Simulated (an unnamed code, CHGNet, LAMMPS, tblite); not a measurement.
# Rock-salt KBr: properties by level of theory

Reference values: lattice constant a 6.541 Å (measured, low temperature, not corrected to a static lattice; as tabulated in Doll and Stoll (1998), arXiv:cond-mat/9801031); elastic constant C11 34.8 GPa (measured, temperature not stated, not corrected to a static lattice; as tabulated in Oses et al. (2018), arXiv:1811.08464); elastic constant C44 5.1 GPa (measured, temperature not stated, not corrected to a static lattice; as tabulated in Oses et al. (2018), arXiv:1811.08464).

```csv
level (code),equilibrium lattice constant a (Å),elastic constant C11 (GPa),elastic constant C44 (GPa)
"ionic model catlow1977 (shell model, LAMMPS)",6.480,41.7,5.3
GFN2-xTB (tblite),6.902,19.1,2.9
CHGNet-r²SCAN (CHGNet),6.663,26.0,2.8
PBEsol (unnamed code),6.550,36.7,5.0
HSE06 (unnamed code),6.666,32.5,5.4
```

Differences from the reference values (errors of the level alone only where the reference is corrected to a static lattice):

```csv
level,lattice constant a (%),elastic constant C11 (%),elastic constant C44 (%)
ionic model catlow1977,-0.93,+19.8,+3.9
GFN2-xTB,+5.52,-45,-43
CHGNet-r²SCAN,+1.87,-25,-45
PBEsol,+0.14,+5.5,-2.0
HSE06,+1.91,-6.6,+5.9
```

Nearest: lattice constant a, not ranked (one source); elastic constant C11, not ranked (reference at room or unstated temperature); elastic constant C44, not ranked (reference at room or unstated temperature). Empirical potentials aren't ranked on values they can be fitted to.

Empirical potentials (ionic model catlow1977) are fitted to chosen data, which need not cover the solid at hand: agreement can be built in, and what lay outside the fit can be far off. Machine-learned potentials (CHGNet-r²SCAN) are trained on DFT data, which may include these solids.

Caveats: the method was fitted mainly to molecules (GFN2-xTB); the run uses a supercell at the zone centre in place of a k mesh (GFN2-xTB). The unnamed code's density-functional and Hartree–Fock values are scalar-relativistic unless marked +SOC, with PAW data made under PBE.

Differences are worked out from the printed values.

The computed numbers hold no vibrational or temperature effects.

The unnamed code is a quantum-chemistry and plane-wave program.
